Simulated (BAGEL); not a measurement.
**C2H3F3 (1,1,1-trifluoroethane): B3LYP/6-31G(d) (density fitting with qzvpp-jkfit, spherical functions)**

Aim: the energy change on altering one bond length of C2H3F3 (1,1,1-trifluoroethane) at B3LYP/6-31G* (density fitting with qzvpp-jkfit, spherical functions), from 2 runs. 

Program for the calculation: BAGEL 1.2.2.

1 further run of the same task is left out (set aside as unsound or not needed).

**Measured values to compare with.**

From NIST CCCBDB, for the gas: dipole moment 2.32 D.

The results are compared with them further down.

## 1. The structure to begin with

C2H3F3 has 8 atoms, charge 0, and is taken as a singlet. SMILES: `CC(F)(F)F`. Geometry: relaxed at PBE0-D4/def2-TZVP.

Bond lengths: C1–C2 1.497 Å, C2–F3 1.341 Å, C2–F4 1.341 Å, C2–F5 1.341 Å, C1–H6 1.089 Å, C1–H7 1.089 Å, C1–H8 1.089 Å. Some angles: C1–C2–F3 111.8°, C1–C2–F4 111.8°, C1–C2–F5 111.8°, F3–C2–F4 107.1°, F3–C2–F5 107.1°, F4–C2–F5 107.1°, C2–C1–H6 109.3°, C2–C1–H7 109.3°, C2–C1–H8 109.3°, H6–C1–H7 109.7°.

## 2. The energy at B3LYP/6-31G(d) (density fitting with qzvpp-jkfit, spherical functions)

The input, calc.json:

```json
{ "bagel" : [

{
  "title" : "molecule",
  "basis" : "6-31gs.json",
  "df_basis" : "qzvpp-jkfit",
  "angstrom" : true,
  "geometry" : [
    { "atom" : "C", "xyz" : [      -0.615400,      -0.141500,       0.471500 ] },
    { "atom" : "C", "xyz" : [       0.557600,       0.109900,      -0.423700 ] },
    { "atom" : "F", "xyz" : [       1.692800,      -0.382000,       0.093900 ] },
    { "atom" : "F", "xyz" : [       0.395200,      -0.458200,      -1.627700 ] },
    { "atom" : "F", "xyz" : [       0.754200,       1.420300,      -0.629900 ] },
    { "atom" : "H", "xyz" : [      -0.441600,       0.335800,       1.434900 ] },
    { "atom" : "H", "xyz" : [      -0.738000,      -1.214600,       0.611200 ] },
    { "atom" : "H", "xyz" : [      -1.512600,       0.273100,       0.014000 ] }
  ]
},

{ "title" : "ks", "xc_func" : "b3lyp" },

{ "title" : "print", "file" : "orbitals.molden", "orbitals" : true }

]}
```

The basis set 6-31G* is read from a file made from the Basis Set Exchange's data (not shown).

Started as:

```sh
$ BAGEL_NUM_THREADS=1 BAGEL calc.json > calc.out
```

What it wrote:

```text
* using 1 threads per process

  ===============================================================
  ===============================================================

  *** Geometry ***

  { "atom" : "C", "xyz" : [     -1.162937,     -0.267396,      0.891006 ] },
  { "atom" : "C", "xyz" : [      1.053711,      0.207681,     -0.800677 ] },
  { "atom" : "F", "xyz" : [      3.198928,     -0.721875,      0.177445 ] },
  { "atom" : "F", "xyz" : [      0.746820,     -0.865873,     -3.075907 ] },
  { "atom" : "F", "xyz" : [      1.425231,      2.683978,     -1.190338 ] },
  { "atom" : "H", "xyz" : [     -0.834503,      0.634570,      2.711568 ] },
  { "atom" : "H", "xyz" : [     -1.394618,     -2.295261,      1.155001 ] },
  { "atom" : "H", "xyz" : [     -2.858400,      0.516084,      0.026456 ] },

  Number of auxiliary basis functions:      435

  Since a DF basis is specified, we compute 2- and 3-index integrals:
    o Being stored without compression. Storage requirement is 0.020 GB

  Number of basis functions:       76
  Number of electrons      :       42

    * METHOD: MOLECULE                             0.16

  *** Kohn-Sham DFT ***

    * Removing 15553 points whose weight is below 1.00e-10
    * Grid points: 103695

  === Nuclear Repulsion ===
   202.1163929879

       - DIIS with orbital gradients will be used.

  === KS iteration (b3lyp / 6-31gs.json) ===
      0       -337.94823396          0.14435688           0.28
      1       -225.47791918          0.24284552           0.27
      2       -298.43167800          0.17899212           0.27
      3       -375.82606441          0.06717223           0.27
      4       -362.26696652          0.12942615           0.27
      5       -375.79635773          0.06021154           0.27
      6       -376.64739013          0.04467507           0.27
      7       -376.95941296          0.03565578           0.27
      8       -377.48102481          0.01289979           0.26
      9       -377.52981043          0.00800035           0.27
     10       -377.54945846          0.00194879           0.27
     11       -377.55058317          0.00033636           0.27
     12       -377.55061707          0.00011719           0.27
     13       -377.55062238          0.00005319           0.27
     14       -377.55062348          0.00000768           0.27
     15       -377.55062349          0.00000417           0.27
     16       -377.55062350          0.00000105           0.26
     17       -377.55062350          0.00000025           0.27
     18       -377.55062350          0.00000011           0.27
     19       -377.55062350          0.00000002           0.27
     20       -377.55062350          0.00000001           0.27
    * SCF iteration converged.

    * Permanent dipole moment:
           (    0.620465,     0.132737,    -0.473667) a.u.

    * METHOD: KS                                   6.04

    * METHOD: PRINT                                0.01

  ===============================================================
```

Run time: 6.6 s. Hardware: 1 thread of Arm Neoverse V2, shared host; peak memory 0.38 GiB.

## 3. The distorted shape at the same level

The input, calc.json:

```json
{ "bagel" : [

{
  "title" : "molecule",
  "basis" : "6-31gs.json",
  "df_basis" : "qzvpp-jkfit",
  "angstrom" : true,
  "geometry" : [
    { "atom" : "C", "xyz" : [   -1.201938,   -0.267208,    0.919129 ] },
    { "atom" : "C", "xyz" : [    0.557600,    0.109900,   -0.423700 ] },
    { "atom" : "F", "xyz" : [    1.692800,   -0.382000,    0.093900 ] },
    { "atom" : "F", "xyz" : [    0.395200,   -0.458200,   -1.627700 ] },
    { "atom" : "F", "xyz" : [    0.754200,    1.420300,   -0.629900 ] },
    { "atom" : "H", "xyz" : [   -1.028138,    0.210092,    1.882529 ] },
    { "atom" : "H", "xyz" : [   -1.324538,   -1.340308,    1.058829 ] },
    { "atom" : "H", "xyz" : [   -2.099138,    0.147392,    0.461629 ] }
  ]
},
{
  "title" : "ks",
  "xc_func" : "b3lyp"
},
{
  "title" : "print",
  "file" : "orbitals.molden",
  "orbitals" : true
}

]}
```

The basis set 6-31G* is read from a file made from the Basis Set Exchange's data (not shown).

Started as:

```sh
$ BAGEL_NUM_THREADS=1 BAGEL calc.json > calc.out
```

What it wrote:

```text
* using 1 threads per process

  ===============================================================
  ===============================================================

  *** Geometry ***

  { "atom" : "C", "xyz" : [     -2.271334,     -0.504950,      1.736902 ] },
  { "atom" : "C", "xyz" : [      1.053711,      0.207681,     -0.800677 ] },
  { "atom" : "F", "xyz" : [      3.198928,     -0.721875,      0.177445 ] },
  { "atom" : "F", "xyz" : [      0.746820,     -0.865873,     -3.075907 ] },
  { "atom" : "F", "xyz" : [      1.425231,      2.683978,     -1.190338 ] },
  { "atom" : "H", "xyz" : [     -1.942899,      0.397016,      3.557464 ] },
  { "atom" : "H", "xyz" : [     -2.503014,     -2.532815,      2.000897 ] },
  { "atom" : "H", "xyz" : [     -3.966796,      0.278531,      0.872352 ] },

  Number of auxiliary basis functions:      435

  Since a DF basis is specified, we compute 2- and 3-index integrals:
    o Being stored without compression. Storage requirement is 0.020 GB

  Number of basis functions:       76
  Number of electrons      :       42

    * METHOD: MOLECULE                             0.16

  *** Kohn-Sham DFT ***

    * Removing 13756 points whose weight is below 1.00e-10
    * Grid points: 105492

  === Nuclear Repulsion ===
   185.8654890760

       - DIIS with orbital gradients will be used.

  === KS iteration (b3lyp / 6-31gs.json) ===
      0       -334.01688772          0.13556274           0.29
      1       -192.63804455          0.13860354           0.27
      2       -297.35939059          0.16567145           0.27
      3       -349.56946080          0.13795382           0.27
      4       -349.29700008          0.14324512           0.27
      5       -349.33672164          0.14341419           0.27
      6       -349.61949407          0.14192857           0.27
      7       -265.00309896          0.30433802           0.27
      8       -317.80411626          0.22895781           0.27
      9       -376.09049283          0.06023517           0.27
     10       -376.79626700          0.03992423           0.27
     11       -377.23270693          0.01909090           0.27
     12       -377.27209185          0.01733126           0.27
     13       -377.45051861          0.00157687           0.27
     14       -377.45159109          0.00046021           0.27
     15       -377.45168762          0.00008884           0.27
     16       -377.45169137          0.00003424           0.27
     17       -377.45169173          0.00001430           0.27
     18       -377.45169180          0.00000625           0.27
     19       -377.45169182          0.00000048           0.27
     20       -377.45169182          0.00000018           0.27
     21       -377.45169182          0.00000008           0.27
     22       -377.45169182          0.00000001           0.27
     23       -377.45169182          0.00000001           0.27
    * SCF iteration converged.

    * Permanent dipole moment:
           (    0.590902,     0.126397,    -0.451097) a.u.

    * METHOD: KS                                   6.97

    * METHOD: PRINT                                0.01

  ===============================================================
```

It took 7.5 s on 1 thread of Arm Neoverse V2, shared host; peak memory 0.39 GiB.

## 4. Outcome

Level: B3LYP/6-31G* (density fitting with qzvpp-jkfit, spherical functions).

| quantity | value |
| --- | --- |
| first shape: total energy | -377.55062 Eh |
| first shape: dipole moment | 2.01 D |
| first shape: HOMO energy | -10.16 eV |
| first shape: LUMO energy | 2.93 eV |
| first shape: HOMO–LUMO gap | 13.09 eV |
| distorted shape: total energy | -377.45169 Eh |
| distorted shape: dipole moment | 1.92 D |
| distorted shape: HOMO energy | -8.04 eV |
| distorted shape: LUMO energy | -1.26 eV |
| distorted shape: HOMO–LUMO gap | 6.78 eV |
| energy change with the C1–C2 bond stretched from 1.497 to 2.245 Å | 2.692 eV |

**Reading.** With the C1–C2 bond stretched from 1.497 to 2.245 Å the energy rises by 2.69 eV (260 kJ/mol). The first shape isn't relaxed at this level, so the change isn't measured from a minimum. The measured dipole moment is 2.32 D (NIST CCCBDB); the computed value is 0.31 D (13 %) too low.
